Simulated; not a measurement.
**O2+ (quartet): one geometry, many settings at distance O1–O2 = 1.618 Å**

Aim: run O2+ (quartet) at one geometry under a spread of methods and options, and see what each costs and gives.

Program: an electronic-structure code, Gaussian basis. Level of theory: the settings change from run to run. These are calculated values, not measurements.

25 further runs of the same task are left out: 1 for a known fault of the program, 20 that didn't finish, 4 set aside as unsound or not needed. Runs told in other sessions of the task aren't counted.

## 1. What is computed

The geometry derives from a PBE0/def2-TZVP stationary point (not a proven minimum). One bond is set to the value named and the two fragments are kept rigid.

2 atoms, charge 1, spin multiplicity 4.

Atoms are counted from 1 here; the program's logs count them from 0.

No contacts short enough for the rule that draws bonds.

## 2. MRCISD+Q(relaxed)(9,6)/6-31G*

Contents of in.yaml:

```yaml
crystal:
  periodic: [false, false, false]
  atoms:
    - {symbol: O, position_ang: [0.000000, 0.000000, 0.000000]}
    - {symbol: O, position_ang: [0.000000, 0.000000, 1.618000]}
basis:
  gaussian: {orbitals: "6-31G*"}
total_charge: 1
magnetization: {spin_polarized: false, initial_magnetization: 3}
correlation: {method: fic_mrcisd_q_relaxed, electrons: outside_noble_gas, active_space: {window: {electrons: 9, orbitals: 6}, states: [{multiplicity: 4, weights: [1, 0.5]}]}}
```

Command:

```bash
$ dft run in.yaml --threads 1 --pin off --events-out ev --progress --plain --max-ram 2393MiB
```

Log, shortened:

```text
Functional definition: HF
  name "HF"
  cite "Fock, Z. Phys. 61, 126 (1930) doi:10.1007/BF01340294"
  parent pbe
[...]
431 factors; integrals over basis functions are off by at most 1.6e-7 eV
[...]
mean field -4056.05637876 eV, -149.0573226256 hartree, gradient 3.0e-6 eV, S^2 3.750000; 6 other end points of the search recorded, 0 dependent functions left out
reference -4054.68611997 eV, -149.0069665440 hartree; 9, 6 occupied and 21, 24 virtual orbitals, 431 factors
state -4056.04689622 eV, -149.0569741489 hartree
state -4056.01515813 eV, -149.0558077955 hartree
contracted CI cycle   1: correlation 0.00000000 eV, 0.0000000000 hartree, residual 2.63e1 eV
contracted CI cycle   2: correlation -6.71005763 eV, -0.2465900698 hartree, residual 4.90e0 eV
contracted CI cycle   3: correlation -7.12463700 eV, -0.2618255804 hartree, residual 3.04e0 eV
contracted CI cycle   4: correlation -7.30064071 eV, -0.2682935974 hartree, residual 1.81e0 eV
contracted CI cycle   5: correlation -7.36809366 eV, -0.2707724476 hartree, residual 8.68e-1 eV
contracted CI cycle   6: correlation -7.38097439 eV, -0.2712458057 hartree, residual 4.49e-1 eV
contracted CI cycle   7: correlation -7.38548172 eV, -0.2714114470 hartree, residual 2.92e-1 eV
contracted CI cycle   8: correlation -7.38703461 eV, -0.2714685147 hartree, residual 1.38e-1 eV
contracted CI cycle   9: correlation -7.38731086 eV, -0.2714786670 hartree, residual 4.80e-2 eV
[...]
contracted CI cycle  14: correlation -7.38735781 eV, -0.2714803922 hartree, residual 8.17e-4 eV
state -4056.04689622 eV, -149.0569741489 hartree; corrected -4064.42692174 eV, -149.3649344063 hartree
contracted CI cycle   1: correlation 0.00000000 eV, 0.0000000000 hartree, residual 2.63e1 eV
contracted CI cycle   2: correlation -6.72352550 eV, -0.2470850048 hartree, residual 4.93e0 eV
contracted CI cycle   3: correlation -7.14037209 eV, -0.2624038343 hartree, residual 3.04e0 eV
contracted CI cycle   4: correlation -7.31803527 eV, -0.2689328357 hartree, residual 1.81e0 eV
contracted CI cycle   5: correlation -7.38601283 eV, -0.2714309650 hartree, residual 8.75e-1 eV
contracted CI cycle   6: correlation -7.39911396 eV, -0.2719124226 hartree, residual 4.53e-1 eV
contracted CI cycle   7: correlation -7.40371017 eV, -0.2720813303 hartree, residual 2.96e-1 eV
contracted CI cycle   8: correlation -7.40530716 eV, -0.2721400186 hartree, residual 1.40e-1 eV
contracted CI cycle   9: correlation -7.40559029 eV, -0.2721504236 hartree, residual 4.86e-2 eV
contracted CI cycle  10: correlation -7.40562342 eV, -0.2721516410 hartree, residual 2.45e-2 eV
contracted CI cycle  11: correlation -7.40563439 eV, -0.2721520442 hartree, residual 1.30e-2 eV
contracted CI cycle  12: correlation -7.40563760 eV, -0.2721521622 hartree, residual 6.59e-3 eV
contracted CI cycle  13: correlation -7.40563820 eV, -0.2721521841 hartree, residual 2.33e-3 eV
contracted CI cycle  14: correlation -7.40563827 eV, -0.2721521867 hartree, residual 8.28e-4 eV
state -4056.01515813 eV, -149.0558077955 hartree; corrected -4064.41905406 eV, -149.3646452745 hartree
Total energy: -4064.42429918 eV, -149.3648380290 hartree
```

It took 1.4 s on 1 thread of Arm Neoverse V2, shared host.

From the report: 4 determinants; active occupations (of the averaged states) 2.00, 2.00, 1.67, 1.33, 1.00, 1.00.

## 3. CCSD(T) on UHF/x2c-TZVPPall

Contents of in.yaml:

```yaml
crystal:
  periodic: [false, false, false]
  atoms:
    - {symbol: O, position_ang: [0.000000, 0.000000, 0.000000]}
    - {symbol: O, position_ang: [0.000000, 0.000000, 1.618000]}
basis:
  gaussian: {orbitals: x2c-TZVPPall}
total_charge: 1
magnetization: {spin_polarized: true, initial_magnetization: 3}
correlation: {method: ccsd_t, electrons: outside_noble_gas}
```

The command is unchanged.

Log, shortened:

```text
Functional definition: HF
  name "HF"
  cite "Fock, Z. Phys. 61, 126 (1930) doi:10.1007/BF01340294"
  parent pbe
[...]
411 factors; integrals over basis functions are off by at most 6.2e-4 eV
[...]
mean field -4061.54749945 eV, -149.2591175889 hartree, gradient 1.6e-6 eV, S^2 4.205889; 18 other end points of the search recorded, 0 dependent functions left out
determinant -4061.54749945 eV, -149.2591175889 hartree, with singles and doubles -4070.92841887 eV, -149.6038600192 hartree
determinant -4060.55908012 eV, -149.2227938487 hartree, with singles and doubles -4070.95799469 eV, -149.6049469103 hartree
determinant -4060.53916243 eV, -149.2220618869 hartree, with singles and doubles -4068.91434603 eV, -149.5298442073 hartree
determinant -4059.89794922 eV, -149.1984977362 hartree, with singles and doubles -4071.16006401 eV, -149.6123728211 hartree
[...]
determinant -4061.54749945 eV, -149.2591175889 hartree, with singles and doubles -4071.11997964 eV, -149.6108997475 hartree
determinant -4060.55908012 eV, -149.2227938487 hartree, with singles and doubles -4071.13578078 eV, -149.6114804288 hartree
determinant -4059.89794922 eV, -149.1984977362 hartree, with singles and doubles -4071.16862214 eV, -149.6126873266 hartree
2 core orbitals not correlated: weight in the atoms' cores, before any rotation towards them, 1.000 or more for the frozen orbitals, at most 0.000 for the correlated occupied ones
reference -4059.89794922 eV, -149.1984977362 hartree; 7, 4 occupied and 53, 56 virtual orbitals, 411 factors
second order -10.99385312 eV of doubles, -0.00000000 eV of singles
cycle   1  -10.54381814 eV  change    -1.0e0 eV  update   8.2e-2
[...]
cycle  15  -11.27067498 eV  change    1.8e-6 eV  update   8.9e-7
perturbative correction -0.66880768 eV, -0.0245782291 hartree
WARN: these amplitudes may be one of several solutions (largest doubles amplitude 0.17, level shift 6.35 eV)
Total energy: -4071.83743189 eV, -149.6372656314 hartree
Relativity: scalar
```

Run time: 17 s. Hardware: 1 thread of Arm Neoverse V2, shared host.

From the report: ⟨S²⟩ of the determinant 3.794 (pure quartet: 3.75); correlation -11.9395 eV; T1 0.023; largest double amplitude 0.17. The report flags that the cluster equations may have other roots.

## 4. CCSD on ROHF/def2-mTZVP

Contents of in.yaml:

```yaml
crystal:
  periodic: [false, false, false]
  atoms:
    - {symbol: O, position_ang: [0.000000, 0.000000, 0.000000]}
    - {symbol: O, position_ang: [0.000000, 0.000000, 1.618000]}
basis:
  gaussian: {orbitals: def2-mTZVP}
total_charge: 1
magnetization: {spin_polarized: false, initial_magnetization: 3}
correlation: {method: ccsd, electrons: valence}
```

The command is unchanged.

Log, shortened:

```text
Functional definition: HF
  name "HF"
  cite "Fock, Z. Phys. 61, 126 (1930) doi:10.1007/BF01340294"
  parent pbe
[...]
422 factors; integrals over basis functions are off by at most 1.2e-3 eV
[...]
mean field -4057.74970112 eV, -149.1195510747 hartree, gradient 1.7e-6 eV, S^2 3.750000; 10 other end points of the search recorded, 0 dependent functions left out
[...]
determinant -4057.74970112 eV, -149.1195510747 hartree, with singles and doubles -4066.47899464 eV, -149.4403466947 hartree
determinant -4056.36968665 eV, -149.0688364783 hartree, with singles and doubles -4066.68241368 eV, -149.4478222064 hartree
determinant -4055.60038001 eV, -149.0405649808 hartree, with singles and doubles -4063.83907576 eV, -149.3433314651 hartree
determinant -4055.11915334 eV, -149.0228802268 hartree, with singles and doubles -4062.70078611 eV, -149.3015000922 hartree
[...]
determinant -4056.36968665 eV, -149.0688364783 hartree, with singles and doubles -4066.69343065 eV, -149.4482270726 hartree
determinant -4057.74970112 eV, -149.1195510747 hartree, with singles and doubles -4066.74137515 eV, -149.4499890006 hartree
determinant -4056.36968665 eV, -149.0688364783 hartree, with singles and doubles -4066.70715849 eV, -149.4487315615 hartree
2 core orbitals not correlated: weight in the atoms' cores, before any rotation towards them, 1.000 or more for the frozen orbitals, at most 0.000 for the correlated occupied ones
reference -4056.36968665 eV, -149.0688364783 hartree; 7, 4 occupied and 39, 42 virtual orbitals, 422 factors
second order -10.10326588 eV of doubles, -0.35368251 eV of singles
cycle   1  -9.60123772 eV  change    -1.2e0 eV  update   7.6e-2
[...]
cycle  15  -10.33746580 eV  change    6.8e-7 eV  update   4.8e-7
WARN: the results are in doubt because among natural orbitals full CI differs from the method by -0.183 eV
Total energy: -4066.70715245 eV, -149.4487313396 hartree
In doubt: among natural orbitals full CI differs from the method by -0.183 eV
```

Wall time 5.5 s (1 thread of Arm Neoverse V2, shared host).

From the report: correlation -10.3375 eV; T1 0.023; largest double amplitude 0.17. The program marks this result as in doubt; its last lines say why.

## 5. CCSD on ROHF/cc-pVDZ

in.yaml, as its differences from that of step 4:

```diff
@@ -6,3 +6,3 @@
 basis:
-  gaussian: {orbitals: def2-mTZVP}
+  gaussian: {orbitals: cc-pVDZ}
 total_charge: 1
```

The command is unchanged.

Log, shortened:

```text
Functional definition: HF
  name "HF"
  cite "Fock, Z. Phys. 61, 126 (1930) doi:10.1007/BF01340294"
  parent pbe
[...]
257 factors; integrals over basis functions are off by at most 1.4e-3 eV
[...]
mean field -4056.45128671 eV, -149.0718352253 hartree, gradient 1.8e-6 eV, S^2 3.750000; 10 other end points of the search recorded, 0 dependent functions left out
[...]
determinant -4056.45128671 eV, -149.0718352253 hartree, with singles and doubles -4064.89269815 eV, -149.3820513738 hartree
determinant -4055.06264728 eV, -149.0208036675 hartree, with singles and doubles -4065.00084353 eV, -149.3860256431 hartree
determinant -4054.34850227 eV, -148.9945593223 hartree, with singles and doubles -4062.15004461 eV, -149.2812607151 hartree
determinant -4053.86633070 eV, -148.9768398439 hartree, with singles and doubles -4061.00469793 eV, -149.2391700012 hartree
determinant -4053.52116181 eV, -148.9641551213 hartree, with singles and doubles -4060.92167841 eV, -149.2361190901 hartree
determinant -4056.45128671 eV, -149.0718352253 hartree, with singles and doubles -4065.04553394 eV, -149.3876679856 hartree
determinant -4055.06264728 eV, -149.0208036675 hartree, with singles and doubles -4065.01464980 eV, -149.3865330143 hartree
2 core orbitals not correlated: weight in the atoms' cores, before any rotation towards them, 1.000 or more for the frozen orbitals, at most 0.000 for the correlated occupied ones
reference -4055.06264728 eV, -149.0208036675 hartree; 7, 4 occupied and 19, 22 virtual orbitals, 257 factors
second order -9.68954516 eV of doubles, -0.33619114 eV of singles
cycle   1  -9.23678341 eV  change    -1.2e0 eV  update   7.5e-2
[...]
cycle  14  -9.95199813 eV  change    4.9e-6 eV  update   1.2e-6
WARN: the results are in doubt because among natural orbitals full CI differs from the method by -0.181 eV
Total energy: -4065.01464541 eV, -149.3865328531 hartree
In doubt: among natural orbitals full CI differs from the method by -0.181 eV
```

Wall time 1.5 s (1 thread of Arm Neoverse V2, shared host).

From the report: correlation -9.9520 eV; T1 0.021; largest double amplitude 0.18. The program marks this result as in doubt; its last lines say why.

[end of part 1 of 2]
